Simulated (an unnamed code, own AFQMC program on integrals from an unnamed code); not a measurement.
**B2S+ (doublet): quantum Monte Carlo beside coupled cluster, cc-pVDZ**

Aim: compute B2S+ (doublet) with auxiliary-field quantum Monte Carlo on the same integrals as coupled cluster, and set the energies side by side.

Method: cc-pVDZ, frozen cores; program: unnamed code, Gaussian basis, and an in-house AFQMC program on its integrals; all values are calculated.

The runs, in order: PBE (unrestricted); r2SCAN (unrestricted); PBE0 (unrestricted); B3LYP (unrestricted); wB97M-V (unrestricted); B2PLYP (unrestricted); CCSD(T) on UHF; CCSDT(Q) on UHF; CCSD(T) on UHF; CCSD(T) on UHF; MP2 on UHF; Phaseless AFQMC, single-determinant trial on UHF; Free-projection AFQMC, CISD trial on UHF; CCSD(T) on ROHF; CCSDT(Q) on ROHF; Phaseless AFQMC, CISD trial on ROHF; Phaseless AFQMC, single-determinant trial on ROHF; Free-projection AFQMC, CISD trial on ROHF.

1 further run of the same task is left out (it didn't finish).

**1. The system**

The geometry is a PBE0/def2-TZVP stationary point (not a proven minimum) of the parent state, kept for this charge and spin.

3 atoms, charge 1, spin multiplicity 2.

Atoms are counted from 1 here; the program's logs count them from 0.

Bond lengths: B1–S2 1.839 Å, S2–B3 1.839 Å. Angles: B1–S2–B3 106.6°.

**2. PBE (unrestricted)**

in.yaml

```yaml
crystal:
  periodic: [false, false, false]
  atoms:
    - {symbol: B, position_ang: [0.000000, -0.656173, 1.474455]}
    - {symbol: S, position_ang: [0.000000, 0.442469, 0.000000]}
    - {symbol: B, position_ang: [0.000000, -0.656173, -1.474455]}
basis:
  gaussian: {orbitals: cc-pVDZ}
total_charge: 1
magnetization: {spin_polarized: true, initial_magnetization: 1}
hamiltonian: {xc: {name: PBE}}
output: {orbitals: {seedname: orbitals}}
```

Run with:

```sh
$ dft run in.yaml --threads 1 --pin off --events-out ev --progress --plain --max-ram 1843MiB
```

The program printed (excerpt; [...] marks lines left out):

```text
Functional definition: PBE
  name "PBE"
  cite "Perdew, Burke & Ernzerhof, Phys. Rev. Lett. 77, 3865 (1996) doi:10.1103/PhysRevLett.77.3865"
  parent pbe
[...]
559 factors; their error is unknown
[...]
mean field -12166.77473165 eV, -447.1207244520 hartree, gradient 3.1e-5 eV, S^2 0.865090; 5 other end points of the search recorded, 0 dependent functions left out
reference -12166.77475978 eV, -447.1207254858 hartree; 13, 12 occupied and 33, 34 virtual orbitals, 559 factors
Total energy: -12166.77475978 eV, -447.1207254858 hartree
```

Wall time 3.3 s (1 thread of Arm Neoverse V1, shared host); peak memory 0.28 GiB.

From the report: ⟨S²⟩ of the determinant 0.865 (pure doublet: 0.75).

**3. r2SCAN (unrestricted)**

Edit in.yaml of step 2 so:

```diff
@@ -10,3 +10,2 @@
 magnetization: {spin_polarized: true, initial_magnetization: 1}
-hamiltonian: {xc: {name: PBE}}
-output: {orbitals: {seedname: orbitals}}
+hamiltonian: {xc: {name: r2SCAN}}
```

The command is unchanged.

The program printed (excerpt; [...] marks lines left out):

```text
Functional definition: r2SCAN
  name "r2SCAN"
  cite "Furness, Kaplan, Ning, Perdew & Sun, J. Phys. Chem. Lett. 11, 8208 (2020) doi:10.1021/acs.jpclett.0c02405"
  cite "Furness, Kaplan, Ning, Perdew & Sun, J. Phys. Chem. Lett. 11, 9248 (2020) doi:10.1021/acs.jpclett.0c03077"
  parent r2scan
[...]
559 factors; their error is unknown
[...]
mean field -12171.90735655 eV, -447.3093449381 hartree, gradient 1.6e-5 eV, S^2 1.034637; 2 other end points of the search recorded, 0 dependent functions left out
reference -12171.90736638 eV, -447.3093452994 hartree; 13, 12 occupied and 33, 34 virtual orbitals, 559 factors
Total energy: -12171.90736638 eV, -447.3093452994 hartree
```

Wall time 3.3 s (1 thread of Arm Neoverse V1, shared host); peak memory 0.28 GiB.

From the report: ⟨S²⟩ of the determinant 1.035 (pure doublet: 0.75).

**4. PBE0 (unrestricted)**

Edit in.yaml of step 3 so:

```diff
@@ -10,2 +10,3 @@
 magnetization: {spin_polarized: true, initial_magnetization: 1}
-hamiltonian: {xc: {name: r2SCAN}}
+hamiltonian: {xc: {name: PBE0}}
+output: {orbitals: {seedname: orbitals}}
```

Launched as before.

The program printed (excerpt; [...] marks lines left out):

```text
Functional definition: PBE0
  name "PBE0"
  cite "Adamo & Barone, J. Chem. Phys. 110, 6158 (1999) doi:10.1063/1.478522"
  cite "Perdew, Burke & Ernzerhof, Phys. Rev. Lett. 77, 3865 (1996) doi:10.1103/PhysRevLett.77.3865"
  parent pbe
[...]
460 factors; integrals over basis functions are off by at most 1.1e-3 eV
[...]
mean field -12167.61381992 eV, -447.1515603772 hartree, gradient 2.5e-5 eV, S^2 0.945465; 2 other end points of the search recorded, 0 dependent functions left out
reference -12167.61384142 eV, -447.1515611675 hartree; 13, 12 occupied and 33, 34 virtual orbitals, 460 factors
Total energy: -12167.61384142 eV, -447.1515611675 hartree
```

Run time: 1.8 s. Hardware: 1 thread of Arm Neoverse V1, shared host; peak memory 0.28 GiB.

From the report: ⟨S²⟩ of the determinant 0.945 (pure doublet: 0.75).

**5. B3LYP (unrestricted)**

Edit in.yaml of step 4 so:

```diff
@@ -10,3 +10,2 @@
 magnetization: {spin_polarized: true, initial_magnetization: 1}
-hamiltonian: {xc: {name: PBE0}}
-output: {orbitals: {seedname: orbitals}}
+hamiltonian: {xc: {name: B3LYP}}
```

Same command.

The program printed (excerpt; [...] marks lines left out):

```text
Functional definition: B3LYP
  name "B3LYP"
  cite "Stephens, Devlin, Chabalowski & Frisch, J. Phys. Chem. 98, 11623 (1994) doi:10.1021/j100096a001"
  cite "Becke, Phys. Rev. A 38, 3098 (1988) doi:10.1103/PhysRevA.38.3098"
  cite "Lee, Yang & Parr, Phys. Rev. B 37, 785 (1988) doi:10.1103/PhysRevB.37.785"
  cite "Vosko, Wilk & Nusair, Can. J. Phys. 58, 1200 (1980) doi:10.1139/p80-159"
[...]
460 factors; integrals over basis functions are off by at most 1.1e-3 eV
[...]
mean field -12174.01819778 eV, -447.3869169224 hartree, gradient 1.0e-5 eV, S^2 0.876009; 2 other end points of the search recorded, 0 dependent functions left out
reference -12174.01839503 eV, -447.3869241712 hartree; 13, 12 occupied and 33, 34 virtual orbitals, 460 factors
Total energy: -12174.01839503 eV, -447.3869241712 hartree
```

Run time: 1.8 s. Hardware: 1 thread of Arm Neoverse V1, shared host; peak memory 0.28 GiB.

From the report: ⟨S²⟩ of the determinant 0.876 (pure doublet: 0.75).

**6. wB97M-V (unrestricted)**

Edit in.yaml of step 5 so:

```diff
@@ -10,2 +10,3 @@
 magnetization: {spin_polarized: true, initial_magnetization: 1}
-hamiltonian: {xc: {name: B3LYP}}
+hamiltonian: {xc: {name: wB97M-V}}
+output: {orbitals: {seedname: orbitals}}
```

Launched as before.

The program printed (excerpt; [...] marks lines left out):

```text
Functional definition: wB97M-V
  name "wB97M-V"
  cite "Mardirossian & Head-Gordon, J. Chem. Phys. 144, 214110 (2016) doi:10.1063/1.4952647"
  cite "Becke, J. Chem. Phys. 107, 8554 (1997) doi:10.1063/1.475007"
  cite "Vydrov & Van Voorhis, J. Chem. Phys. 133, 244103 (2010) doi:10.1063/1.3521275"
  # Of w^i u^j: cxij and so on, Table III.
[...]
  gx(w, u) = 1 - cx + cx01*u + cx10*w
[...]
460 factors; integrals over basis functions are off by at most 1.1e-3 eV
142 factors; integrals over basis functions are off by at most 3.8e-6 eV
[...]
mean field -12172.24561666 eV, -447.3217757677 hartree, gradient 6.0e-6 eV, S^2 0.803558; 1 other end points of the search recorded, 0 dependent functions left out
reference -12172.24565082 eV, -447.3217770231 hartree; 13, 12 occupied and 33, 34 virtual orbitals, 460 factors
Total energy: -12172.24565082 eV, -447.3217770231 hartree
```

Wall time 8 s (1 thread of Arm Neoverse V1, shared host); peak memory 0.28 GiB.

From the report: ⟨S²⟩ of the determinant 0.804 (pure doublet: 0.75).

**7. B2PLYP (unrestricted)**

Edit in.yaml of step 6 so:

```diff
@@ -10,3 +10,3 @@
 magnetization: {spin_polarized: true, initial_magnetization: 1}
-hamiltonian: {xc: {name: wB97M-V}}
-output: {orbitals: {seedname: orbitals}}
+hamiltonian: {xc: {name: B2PLYP}}
+correlation: {electrons: outside_noble_gas}
```

Launched as before.

The program printed (excerpt; [...] marks lines left out):

```text
Functional definition: B2PLYP
  name "B2PLYP"
  cite "Grimme, J. Chem. Phys. 124, 034108 (2006) doi:10.1063/1.2148954"
  cite "Becke, Phys. Rev. A 38, 3098 (1988) doi:10.1103/PhysRevA.38.3098"
  cite "Lee, Yang & Parr, Phys. Rev. B 37, 785 (1988) doi:10.1103/PhysRevB.37.785"
[...]
460 factors; integrals over basis functions are off by at most 1.1e-3 eV
[...]
mean field -12165.94867975 eV, -447.0903676046 hartree, gradient 1.7e-7 eV, S^2 1.016746; 8 other end points of the search recorded, 0 dependent functions left out
7 core orbitals not correlated: weight in the atoms' cores, before any rotation towards them, 1.000 or more for the frozen orbitals, at most 0.000 for the correlated occupied ones
reference -12165.94880782 eV, -447.0903723112 hartree; 6, 5 occupied and 33, 34 virtual orbitals, 460 factors
second order -8.28004800 eV of doubles, -0.00000000 eV of singles
Total energy: -12168.18442078 eV, -447.1725295721 hartree
```

Wall time 10 s (1 thread of Arm Neoverse V1, shared host); peak memory 0.28 GiB.

From the report: ⟨S²⟩ of the determinant 1.017 (pure doublet: 0.75).

**8. CCSD(T) on UHF**

Edit in.yaml of step 7 so:

```diff
@@ -10,3 +10,2 @@
 magnetization: {spin_polarized: true, initial_magnetization: 1}
-hamiltonian: {xc: {name: B2PLYP}}
-correlation: {electrons: outside_noble_gas}
+correlation: {method: ccsd_t, electrons: outside_noble_gas, hamiltonian_folder: ham}
```

Launched as before.

The program printed (excerpt; [...] marks lines left out):

```text
Functional definition: HF
  name "HF"
  cite "Fock, Z. Phys. 61, 126 (1930) doi:10.1007/BF01340294"
  parent pbe
[...]
460 factors; integrals over basis functions are off by at most 1.1e-3 eV
[...]
mean field -12147.99265312 eV, -446.4304957968 hartree, gradient 1.6e-6 eV, S^2 1.293032; 28 other end points of the search recorded, 0 dependent functions left out
determinant -12147.99265312 eV, -446.4304957968 hartree, with singles and doubles -12154.79393820 eV, -446.6804384138 hartree
[...]
reference -12147.74191180 eV, -446.4212812234 hartree; 6, 5 occupied and 33, 34 virtual orbitals, 460 factors
second order -5.94859017 eV of doubles, -0.00000000 eV of singles
cycle   1  -6.40704120 eV  change   -6.0e-1 eV  update   1.1e-1
[...]
cycle  15  -7.18353539 eV  change   -6.2e-6 eV  update   1.1e-5
perturbative correction -0.49092502 eV, -0.0180411616 hartree
WARN: these amplitudes may be one of several solutions (largest doubles amplitude 0.13, level shift 0.59 eV)
Total energy: -12155.41637221 eV, -446.7033124414 hartree
```

Wall time 16 s (1 thread of Arm Neoverse V1, shared host); peak memory 0.28 GiB.

From the report: ⟨S²⟩ of the determinant 1.267 (pure doublet: 0.75); correlation -7.6745 eV; T1 0.071; largest double amplitude 0.13. The determinant is far from a pure spin state, so its energy mixes those of several spin states (harmless only where they are near-degenerate, as at dissociation). The report flags that the cluster equations may have other roots.

This run also writes the integrals to the folder ham.

**9. CCSDT(Q) on UHF**

Edit in.yaml of step 8 so:

```diff
@@ -10,2 +10,2 @@
 magnetization: {spin_polarized: true, initial_magnetization: 1}
-correlation: {method: ccsd_t, electrons: outside_noble_gas, hamiltonian_folder: ham}
+correlation: {method: ccsdt_q, electrons: outside_noble_gas}
```

Same command.

The program printed (excerpt; [...] marks lines left out):

```text
Functional definition: HF
  name "HF"
  cite "Fock, Z. Phys. 61, 126 (1930) doi:10.1007/BF01340294"
  parent pbe
[...]
882 factors; integrals over basis functions are off by at most 1.3e-7 eV
[...]
mean field -12147.99268518 eV, -446.4304969753 hartree, gradient 1.4e-6 eV, S^2 1.293035; 28 other end points of the search recorded, 0 dependent functions left out
determinant -12147.99268518 eV, -446.4304969753 hartree, with singles and doubles -12154.79396846 eV, -446.6804395258 hartree
[...]
reference -12147.74194645 eV, -446.4212824967 hartree; 6, 5 occupied and 33, 34 virtual orbitals, 882 factors
second order -5.94859549 eV of doubles, -0.00000000 eV of singles
cycle   1  -6.40703916 eV  change   -6.0e-1 eV  update   1.3e-1
[...]
cycle  33  -7.76350141 eV  change   -2.6e-7 eV  update   1.7e-7
perturbative correction -0.07658462 eV, -0.0028144330 hartree
WARN: these amplitudes may be one of several solutions (largest doubles amplitude 0.19, level shift 0.59 eV)
Total energy: -12155.58203249 eV, -446.7094003444 hartree
```

Wall time 59 s (1 thread of Arm Neoverse V1, shared host); peak memory 0.42 GiB.

From the report: ⟨S²⟩ of the determinant 1.267 (pure doublet: 0.75); correlation -7.8401 eV; T1 0.086; largest double amplitude 0.19. The determinant is far from a pure spin state, so its energy mixes those of several spin states (harmless only where they are near-degenerate, as at dissociation). The report flags that the cluster equations may have other roots.

**10. CCSD(T) on UHF**

Edit in.yaml of step 9 so:

```diff
@@ -7,5 +7,5 @@
 basis:
-  gaussian: {orbitals: cc-pVDZ}
+  gaussian: {orbitals: def2-TZVPP}
 total_charge: 1
 magnetization: {spin_polarized: true, initial_magnetization: 1}
-correlation: {method: ccsdt_q, electrons: outside_noble_gas}
+correlation: {method: ccsd_t, electrons: outside_noble_gas}
```

The command is unchanged.

The program printed (excerpt; [...] marks lines left out):

```text
Functional definition: HF
  name "HF"
  cite "Fock, Z. Phys. 61, 126 (1930) doi:10.1007/BF01340294"
  parent pbe
[...]
637 factors; integrals over basis functions are off by at most 5.4e-4 eV
[...]
mean field -12148.46279213 eV, -446.4477730869 hartree, gradient 2.2e-6 eV, S^2 1.319383; 24 other end points of the search recorded, 0 dependent functions left out
determinant -12148.46279213 eV, -446.4477730869 hartree, with singles and doubles -12156.70624641 eV, -446.7507144443 hartree
[...]
reference -12148.22739012 eV, -446.4391222225 hartree; 6, 5 occupied and 91, 92 virtual orbitals, 637 factors
second order -7.34807350 eV of doubles, -0.00000000 eV of singles
cycle   1  -7.78324587 eV  change   -4.6e-1 eV  update   1.2e-1
[...]
cycle  16  -8.54652888 eV  change    1.6e-6 eV  update   7.7e-6
perturbative correction -0.67155415 eV, -0.0246791598 hartree
WARN: these amplitudes may be one of several solutions (largest doubles amplitude 0.12, level shift 0.10 eV)
Total energy: -12157.44547314 eV, -446.7778805255 hartree
```

Run time: 2.7 min. Hardware: 1 thread of Arm Neoverse V1, shared host; peak memory 0.68 GiB.

From the report: ⟨S²⟩ of the determinant 1.304 (pure doublet: 0.75); correlation -9.2181 eV; T1 0.072; largest double amplitude 0.12. The determinant is far from a pure spin state, so its energy mixes those of several spin states (harmless only where they are near-degenerate, as at dissociation). The report flags that the cluster equations may have other roots.

**11. CCSD(T) on UHF**

Edit in.yaml of step 10 so:

```diff
@@ -7,3 +7,3 @@
 basis:
-  gaussian: {orbitals: def2-TZVPP}
+  gaussian: {orbitals: "def2-QZVPP.json"}
 total_charge: 1
```

Same command.

The program printed:

```text
Functional definition: HF
  name "HF"
  cite "Fock, Z. Phys. 61, 126 (1930) doi:10.1007/BF01340294"
  parent pbe
  exchange = exact_x
  correlation = 0
1126 factors; integrals over basis functions are off by at most 3.8e-4 eV
mean field evaluation 1: about -12145.3206 eV, gradient 1.8e1 eV
mean field evaluation 2: about -12145.4292 eV, gradient 1.8e1 eV
mean field evaluation 4: about -12147.9701 eV, gradient 3.1e0 eV
mean field evaluation 8: about -12148.4481 eV, gradient 1.0e0 eV
mean field evaluation 16: about -12148.5725 eV, gradient 4.9e-2 eV
mean field evaluation 32: about -12148.5726 eV, gradient 1.9e-5 eV
mean field evaluation 64: about -12148.2110 eV, gradient 1.2e0 eV
mean field evaluation 96: about -12148.6534 eV, gradient 7.4e-1 eV
mean field evaluation 128: about -12148.5726 eV, gradient 2.1e-5 eV
mean field evaluation 160: about -12148.7556 eV, gradient 6.6e-1 eV
mean field evaluation 192: about -12148.8036 eV, gradient 1.1e-1 eV
mean field evaluation 224: about -12148.1022 eV, gradient 1.6e-1 eV
mean field evaluation 256: about -12144.4575 eV, gradient 1.3e1 eV
mean field evaluation 288: about -12148.4881 eV, gradient 2.8e-3 eV
mean field evaluation 320: about -12148.4880 eV, gradient 3.0e-2 eV
mean field evaluation 352: about -12148.4500 eV, gradient 1.6e-3 eV
mean field evaluation 384: about -12148.4500 eV, gradient 5.0e-3 eV
mean field evaluation 416: about -12147.6926 eV, gradient 2.4e-1 eV
mean field evaluation 448: about -12146.5760 eV, gradient 2.6e-2 eV
mean field evaluation 480: about -12146.5433 eV, gradient 2.1e-3 eV
mean field evaluation 512: about -12148.4500 eV, gradient 9.6e-4 eV
mean field evaluation 544: about -12146.3335 eV, gradient 4.4e-1 eV
mean field evaluation 576: about -12148.7255 eV, gradient 7.8e-4 eV
mean field evaluation 608: about -12147.5129 eV, gradient 1.9e0 eV
mean field evaluation 640: about -12147.7497 eV, gradient 5.5e-1 eV
mean field evaluation 672: about -12146.0123 eV, gradient 3.9e-1 eV
mean field evaluation 704: about -12147.3204 eV, gradient 2.7e0 eV
mean field evaluation 736: about -12144.9217 eV, gradient 3.9e-1 eV
mean field evaluation 768: about -12144.3969 eV, gradient 9.9e-3 eV
mean field evaluation 800: about -12146.3332 eV, gradient 8.3e-3 eV
mean field evaluation 832: about -12146.5582 eV, gradient 1.9e0 eV
mean field evaluation 864: about -12146.5433 eV, gradient 7.5e-4 eV
mean field evaluation 896: about -12143.9019 eV, gradient 4.7e-3 eV
mean field evaluation 928: about -12144.0786 eV, gradient 3.5e-2 eV
mean field evaluation 960: about -12145.9358 eV, gradient 3.4e0 eV
mean field evaluation 992: about -12143.4515 eV, gradient 1.3e1 eV
mean field evaluation 1024: about -12148.6803 eV, gradient 8.9e-1 eV
mean field evaluation 1056: about -12148.7255 eV, gradient 3.1e-2 eV
mean field evaluation 1088: about -12148.4129 eV, gradient 4.0e-3 eV
mean field evaluation 1120: about -12148.4129 eV, gradient 6.0e-4 eV
mean field evaluation 1152: about -12146.5224 eV, gradient 6.8e-1 eV
mean field evaluation 1184: about -12148.1050 eV, gradient 2.2e-3 eV
mean field evaluation 1216: about -12148.7255 eV, gradient 2.5e-2 eV
mean field evaluation 1248: about -12148.8076 eV, gradient 4.4e-3 eV
mean field evaluation 1280: about -12148.3338 eV, gradient 2.7e-1 eV
mean field evaluation 1312: about -12148.3040 eV, gradient 3.3e-1 eV
mean field evaluation 1344: about -12145.4184 eV, gradient 7.6e-1 eV
mean field -12148.80758778 eV, -446.4604440933 hartree, gradient 2.3e-6 eV, S^2 1.320308; 26 other end points of the search recorded, 0 dependent functions left out
determinant -12148.80758778 eV, -446.4604440933 hartree, with singles and doubles -12157.63151181 eV, -446.7847173202 hartree
determinant -12148.72552033 eV, -446.4574281702 hartree, with singles and doubles -12157.48700199 eV, -446.7794066826 hartree
determinant -12148.57263647 eV, -446.4518097920 hartree, with singles and doubles -12157.73266147 eV, -446.7884345018 hartree
```

Wall time 8.7 min (1 thread of Arm Neoverse V1, shared host).

The run was cut at its time limit; it gives no energy for the table.

**12. MP2 on UHF**

Edit in.yaml of step 11 so:

```diff
@@ -10,2 +10,2 @@
 magnetization: {spin_polarized: true, initial_magnetization: 1}
-correlation: {method: ccsd_t, electrons: outside_noble_gas}
+correlation: {method: mp2, electrons: outside_noble_gas}
```

Launched as before.

The program printed (excerpt; [...] marks lines left out):

```text
Functional definition: HF
  name "HF"
  cite "Fock, Z. Phys. 61, 126 (1930) doi:10.1007/BF01340294"
  parent pbe
[...]
1126 factors; integrals over basis functions are off by at most 3.8e-4 eV
[...]
mean field -12148.80758778 eV, -446.4604440933 hartree, gradient 2.3e-6 eV, S^2 1.320308; 14 other end points of the search recorded, 0 dependent functions left out
7 core orbitals not correlated: weight in the atoms' cores, before any rotation towards them, 1.000 or more for the frozen orbitals, at most 0.000 for the correlated occupied ones
reference -12148.80758778 eV, -446.4604440933 hartree; 6, 5 occupied and 171, 172 virtual orbitals, 1126 factors
second order -7.59606934 eV of doubles, -0.00000000 eV of singles
Total energy: -12156.40365712 eV, -446.7395944927 hartree
```

It took 38 s on 1 thread of Arm Neoverse V1, shared host; peak memory 0.39 GiB.

From the report: ⟨S²⟩ of the determinant 1.320 (pure doublet: 0.75). The determinant is far from a pure spin state, so its energy mixes those of several spin states (harmless only where they are near-degenerate, as at dissociation).

(Continued in part 2 of 2.)
